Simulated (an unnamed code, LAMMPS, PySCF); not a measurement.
Bulk modulus B0 of zinc-blende InP: levels of theory against measurement

Reference value: 72 GPa (measured, 0 K value with the zero-point phonon effect removed; as tabulated in Mejia-Rodriguez and Trickey (2018), arXiv:1807.09216).

```json
[
 {"level (code)": "Vashishta InP.vashishta (LAMMPS)", "value (GPa)": "72.3", "cell (Å³/atom)": "25.26"},
 {"level (code)": "LDA (unnamed code)", "value (GPa)": "?", "cell (Å³/atom)": "24.73"},
 {"level (code)": "PBE (unnamed code)", "value (GPa)": "59.5", "cell (Å³/atom)": "26.45"},
 {"level (code)": "PBE-D4 (unnamed code)", "value (GPa)": "?", "cell (Å³/atom)": "25.56"},
 {"level (code)": "r²SCAN (unnamed code)", "value (GPa)": "68.3", "cell (Å³/atom)": "25.76"},
 {"level (code)": "B3LYP (VWN-RPA form) (unnamed code)", "value (GPa)": "60.4", "cell (Å³/atom)": "26.80"},
 {"level (code)": "Hartree–Fock (unnamed code)", "value (GPa)": "75.1", "cell (Å³/atom)": "26.72"},
 {"level (code)": "MP2 (PySCF)", "value (GPa)": "?", "cell (Å³/atom)": "26.55"},
 {"level (code)": "CCSD(T) (PySCF)", "value (GPa)": "66.5 ± 2", "cell (Å³/atom)": "26.88"}
]
```

Problem. Some entries are withheld; supply them.

Solution. 
- LDA (unnamed code), value (GPa): 71.2
- PBE-D4 (unnamed code), value (GPa): 65.5
- MP2 (PySCF), value (GPa): 69.8 ± 2

Errors against the reference: Vashishta InP.vashishta +0.4 %, LDA -1.1 %, PBE -17.4 %, PBE-D4 -9.0 %, r²SCAN -5.1 %, B3LYP (VWN-RPA form) -16.1 %, Hartree–Fock +4.3 %, MP2 -3.1 %, CCSD(T) -7.6 %.

Once the reference is moved by up to 5.0 % (a margin picked here for doubts on the reference and the settings) and values within 1.7 % count as equal, the nearest can be Vashishta InP.vashishta (+0.4 %), LDA (-1.1 %), MP2 (-3.1 %), Hartree–Fock (+4.3 %) or r²SCAN (-5.1 %). By the same margin the farthest can be PBE (-17.4 %) or B3LYP (VWN-RPA form) (-16.1 %).

A ± on a computed value is a rough bar: the spread of its extrapolation, a floor set from checks against published values, or a statistical error. Each level is taken at its own relaxed cell. Cutoffs and k meshes differ between the levels. The MP2 and CCSD(T) rows leave the In 4d shell out of the correlation. This tends to make the cell too large and isn't covered by their bars, so their misses aren't those of the full methods. The unnamed code's density-functional and Hartree–Fock values are scalar-relativistic unless marked +SOC, with PAW data made under PBE.

Empirical potentials (Vashishta InP.vashishta) are fitted to chosen data: where that held the value shown, agreement is built in, and what lay outside the fit can be far off.

Differences are worked out from the printed values.
